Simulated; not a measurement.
# ZrS3 (P2₁/m, No. 11; cell taken from a computed entry)

All values below come from PBE0 (plane waves, PAW).

Settings: plane-wave cutoff 460 eV, 4×6×4 k mesh (along the axes of the cell as run), Fermi–Dirac smearing 0.01 eV, scalar-relativistic PAW data made under PBE.

Cell (relaxed with PBEsol):

Space group P2₁/m (No. 11); a = 5.080 Å, b = 3.601 Å, c = 9.090 Å, α = γ = 90.00°, β = 97.09°

```json
[
 {"atom": "Zr", "site": "2e", "symmetry": "m", "x": "0.7163", "y": "0.2500", "z": "0.3475"},
 {"atom": "S", "site": "2e", "symmetry": "m", "x": "0.1174", "y": "0.2500", "z": "0.8248"},
 {"atom": "S", "site": "2e", "symmetry": "m", "x": "0.2379", "y": "0.2500", "z": "0.4454"},
 {"atom": "S", "site": "2e", "symmetry": "m", "x": "0.4733", "y": "0.7500", "z": "0.1754"}
]
```

```json
{
  "band_gap": "2.59 eV",
  "smallest_direct_gap_on_the_k_points_sampled": "2.73 eV",
  "Γ–Γ gap": "2.80 eV"
}
```

Measured, for comparison: band gap 1.91 eV (temperature not stated, the source names no phase, not corrected to a static lattice, measured, cited, our sources range from 1.91 to 2.00; as tabulated in Island et al. (2017), arXiv:1702.01865).

Note: cell and atoms aren't relaxed at this level (largest force component 0.41 eV/Å, pressure 1.7 GPa); this cell isn't known to be the ambient phase, and symmetry holds it in the calculation; the cell has widely spaced layers and the level no dispersion term, so their spacing and the moduli can rest on weak binding.

Spin–orbit coupling is not included.

The computed numbers hold no vibrational or temperature effects.
